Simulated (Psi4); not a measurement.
**BHLYP/def2-SVP run of C2H8Si (dimethylsilane)**

What is the energy change on altering one bond length of C2H8Si (dimethylsilane) at BHLYP/def2-SVP? 

The results are computed with Psi4 1.11.

1 further run of the same task is left out (set aside as unsound or not needed).

**Experimental background.**

NIST CCCBDB quotes, for the gas: dipole moment 0.75 D.

The results are compared with them further down.

### Step 1. Starting point

C2H8Si has 11 atoms, charge 0, and is taken as a singlet. As SMILES, `C[SiH2]C`. Geometry: relaxed at PBE0-D4/def2-TZVP.

Bond lengths: C1–Si2 1.872 Å, Si2–C3 1.872 Å, C1–H4 1.092 Å, C1–H5 1.093 Å, C1–H6 1.093 Å, Si2–H7 1.491 Å, Si2–H8 1.491 Å, C3–H9 1.093 Å, C3–H10 1.092 Å, C3–H11 1.093 Å. Some angles: C1–Si2–C3 111.5°, C1–Si2–H7 109.5°, C1–Si2–H8 109.5°, C3–Si2–H7 109.5°, C3–Si2–H8 109.5°, Si2–C1–H4 111.0°, Si2–C1–H5 110.9°, Si2–C1–H6 110.9°, Si2–C3–H9 110.9°, Si2–C3–H10 111.0°.

### Step 2. Energy and forces at BHLYP/def2-SVP

File job.json:

```json
{
  "schema_name": "qcschema_input",
  "schema_version": 1,
  "molecule": {
    "schema_name": "qcschema_molecule",
    "schema_version": 2,
    "symbols": ["C", "Si", "C", "H", "H", "H", "H", "H", "H", "H", "H"],
    "geometry": [-1.98459038, 1.82774311, -1.24948691, -0.58430332, -1.2343691, -0.16554001, 2.5447052, -0.74133956, 1.40916877, -3.80930992, 1.52482001, -2.16581511, -0.74020572, 2.76769288, -2.60366465, -2.27693101, 3.1084105, 0.34411913, -0.26437268, -2.9559096, -2.37368499, -2.352898, -2.49311568, 1.63140056, 3.88943431, 0.1421074, 0.11413946, 3.34972853, -2.53601246, 2.03599093, 2.35233108, 0.48225811, 3.06192324],
    "molecular_charge": 0,
    "molecular_multiplicity": 1,
    "fix_symmetry": "c1",
    "fix_com": true,
    "fix_orientation": true
  },
  "driver": "gradient",
  "model": {
    "method": "bhhlyp",
    "basis": "def2-SVP"
  },
  "keywords": {
    "puream": true,
    "e_convergence": 1e-09,
    "d_convergence": 1e-08,
    "scf_type": "pk",
    "dft_radial_points": 99,
    "dft_spherical_points": 590
  }
}
```

Run with:

```
$ psi4 --qcschema job.json -n 1 --memory 1600MB
```

stdout:

```text
[...]
  Running in c1 symmetry.
[...]
  Nuclear repulsion =  114.158504277764436
[...]
  Multiplicity = 1
[...]
  Nalpha       = 17
  Nbeta        = 17
[...]
    Number of basis functions: 86
[...]
   @RKS iter   1:  -370.09070974630077   -4.19582e-01   7.64854e-03 DIIS/ADIIS
[...]
   @RKS iter   9:  -370.32519858657326   -1.90425e-11   9.60172e-09 DIIS
[...]
    Orbital Energies [Eh]
    ---------------------
    Doubly Occupied:
       1A    -67.115038     2A    -10.572842     3A    -10.572811
       4A     -5.594224     5A     -3.861214     6A     -3.860981
       7A     -3.860694     8A     -0.804202     9A     -0.775713
      10A     -0.568335    11A     -0.483346    12A     -0.479444
      13A     -0.460502    14A     -0.460233    15A     -0.376035
      16A     -0.373481    17A     -0.369547
[...]
  @RKS Final Energy:  -370.32519858657326
   => Energetics <=
    Nuclear Repulsion Energy =            114.1585042777644361
    One-Electron Energy =                -734.9410101179181538
    Two-Electron Energy =                 268.3856516177701224
    DFT Exchange-Correlation Energy =     -17.9283443641897016
    Empirical Dispersion Energy =           0.0000000000000000
    VV10 Nonlocal Energy =                  0.0000000000000000
    Total Energy =                       -370.3251985865732649
[...]
 Multipole Moments:
 ------------------------------------------------------------------------------------
     Multipole            Electronic (a.u.)      Nuclear  (a.u.)        Total (a.u.)
 ------------------------------------------------------------------------------------
 L = 1.  Multiply by 2.5417464519 to convert [e a0] to [Debye]
 Dipole X            :          4.8006587           -4.6717810            0.1288777
 Dipole Y            :         10.9879910          -10.7224949            0.2654961
 Dipole Z            :          1.3516190           -1.3150604            0.0365586
 Magnitude           :                                                    0.2973788
[...]
  -Total Gradient:
     Atom            X                  Y                   Z
    ------   -----------------  -----------------  -----------------
       1        0.000218314315    -0.000658692261     0.000246506619
       2        0.001942204995     0.004085760569     0.000557312952
       3       -0.000665314248    -0.000135820704    -0.000322968795
       4        0.000853040764    -0.000048860706     0.000446465296
       5       -0.000364388449    -0.000554414340     0.000598229455
       6        0.000235526380    -0.000718350145    -0.000569876508
       7        0.000185341486    -0.001054817357    -0.001323281853
       8       -0.001054807517    -0.000767565569     0.001062846258
       9       -0.000722033932    -0.000343923953     0.000382350243
      10       -0.000490681337     0.000669130127    -0.000335304682
      11       -0.000138828284    -0.000475779449    -0.000742741755
[...]
```

It took 14 s on 1 thread of Intel Xeon 6975P-C (Granite Rapids), shared host; peak memory 0.98 GiB.

### Step 3. The distorted shape: the energy at BHLYP/def2-SVP

File c2h8si.inp:

```
memory 1.6 GB

molecule geom {
  C     -0.926435     0.425019    -1.335867
  Si    -0.185435    -1.195381    -0.762267
  C      1.470365    -0.934481     0.071033
  H     -1.892035     0.264719    -1.820767
  H     -0.267935     0.922419    -2.052467
  H     -1.204900     1.644900     0.182100
  H     -0.016135    -2.106381    -1.930767
  H     -1.121335    -1.861481     0.188633
  H      2.181965    -0.466981    -0.614267
  H      1.896365    -1.884181     0.402733
  H      1.368565    -0.286981     0.945633
  symmetry c1
  no_reorient
  no_com
}

set globals {
  basis def2-SVP
  reference rks
  puream true
  e_convergence 1e-09
  d_convergence 1e-08
  scf_type pk
  dft_radial_points 99
  dft_spherical_points 590
}

E, wfn = energy("bhhlyp", return_wfn=True)
```

Run with:

```
$ psi4 c2h8si.inp c2h8si.out -n 1
```

c2h8si.out:

```text
[...]
  Running in c1 symmetry.
[...]
  Nuclear repulsion =  111.857844306920271
[...]
  Multiplicity = 1
[...]
  Nalpha       = 17
  Nbeta        = 17
[...]
    Number of basis functions: 86
[...]
   @RKS iter   1:  -369.86994920745053   -4.65102e-01   8.16796e-03 DIIS/ADIIS
[...]
   @RKS iter  11:  -370.19146898182390   -4.03588e-12   4.06065e-09 DIIS
[...]
    Orbital Energies [Eh]
    ---------------------
    Doubly Occupied:
       1A    -67.124655     2A    -10.633609     3A    -10.575024
       4A     -5.603608     5A     -3.870570     6A     -3.870389
       7A     -3.870110     8A     -0.801346     9A     -0.767328
      10A     -0.573115    11A     -0.493307    12A     -0.476055
      13A     -0.468497    14A     -0.406597    15A     -0.384025
      16A     -0.376352    17A     -0.327049
[...]
  @RKS Final Energy:  -370.19146898182390
   => Energetics <=
    Nuclear Repulsion Energy =            111.8578443069202706
    One-Electron Energy =                -730.0693076467850915
    Two-Electron Energy =                 265.8575019031957254
    DFT Exchange-Correlation Energy =     -17.8375075451548000
    Empirical Dispersion Energy =           0.0000000000000000
    VV10 Nonlocal Energy =                  0.0000000000000000
    Total Energy =                       -370.1914689818239026
[...]
 Multipole Moments:
 ------------------------------------------------------------------------------------
     Multipole            Electronic (a.u.)      Nuclear  (a.u.)        Total (a.u.)
 ------------------------------------------------------------------------------------
 L = 1.  Multiply by 2.5417464519 to convert [e a0] to [Debye]
 Dipole X            :         -2.8312719            3.0463236            0.2150517
 Dipole Y            :         44.4922418          -44.5334238           -0.0411820
 Dipole Z            :         43.1464067          -43.3879437           -0.2415370
 Magnitude           :                                                    0.3260112
[...]
```

Run time: 12 s. Hardware: 1 thread of Intel Xeon 6975P-C (Granite Rapids), shared host; peak memory 0.97 GiB.

### Step 4. Summary of results

Level: BHLYP/def2-SVP.

| quantity | value |
| --- | --- |
| first shape: total energy | -370.32520 Eh |
| first shape: dipole moment | 0.76 D |
| first shape: HOMO energy | -10.06 eV |
| first shape: LUMO energy | 2.34 eV |
| first shape: HOMO–LUMO gap | 12.40 eV |
| first shape: largest force on an atom | 0.234 eV/Å |
| distorted shape: total energy | -370.19147 Eh |
| distorted shape: dipole moment | 0.83 D |
| distorted shape: HOMO energy | -8.90 eV |
| distorted shape: LUMO energy | -0.84 eV |
| distorted shape: HOMO–LUMO gap | 8.06 eV |
| energy change with the C1–H6 bond stretched from 1.093 to 1.967 Å | 3.639 eV |

What this shows: With the C1–H6 bond stretched from 1.093 to 1.967 Å the energy rises by 3.64 eV (351 kJ/mol). The first shape isn't relaxed at this level, so the change isn't measured from a minimum. A restricted reference can't describe the breaking bond well at this length. Experiment gives 0.75 D for the dipole moment (NIST CCCBDB), so the computed value is within 0.01 D.
